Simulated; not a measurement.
For zinc-blende HgS (metastable phase), revPBE (plane waves, PAW) gives:

```
Property                               Value
------------------------------  ------------
equilibrium lattice constant a       6.054 Å
bulk modulus                        44.8 GPa
cohesive energy                 1.43 eV/atom
band gap                             0.00 eV
```

Problem. What does LC-ωPBE (plane waves, PAW) give for the same quantities?

Solution. 
- lattice constant a: 5.826 Å (shrinks by 3.8 %)
- bulk modulus: 74.7 GPa (rises by 67 %)
- cohesive energy: 1.87 eV/atom (rises by 0.44 eV/atom)
- band gap: 5.02 eV (grows by 5.02 eV)

For comparison: lattice constant a 5.841 Å (measured, 295 K, not corrected to a static lattice; as tabulated in Cardona et al. (2009), arXiv:0908.2634).

Changes are worked out from the printed values.

Unless a cell is named, each level is at its own relaxed cell (revPBE 27.73, LC-ωPBE 24.72 Å³/atom).

Levels without +SOC leave out spin–orbit coupling, which shifts energies and cells of such heavy elements.

Spin–orbit coupling is included only where a level's name says +SOC; with heavier elements it mostly lowers gaps and can invert bands. A gap of zero means that the bands touch or overlap. Density-functional gaps are differences of (generalised) Kohn–Sham levels.

Caveats: revPBE's cell is over a tenth larger in volume than the measured one, an overestimate of the level itself. The program's density-functional and Hartree–Fock values are scalar-relativistic unless marked +SOC, with PAW data made under PBE.
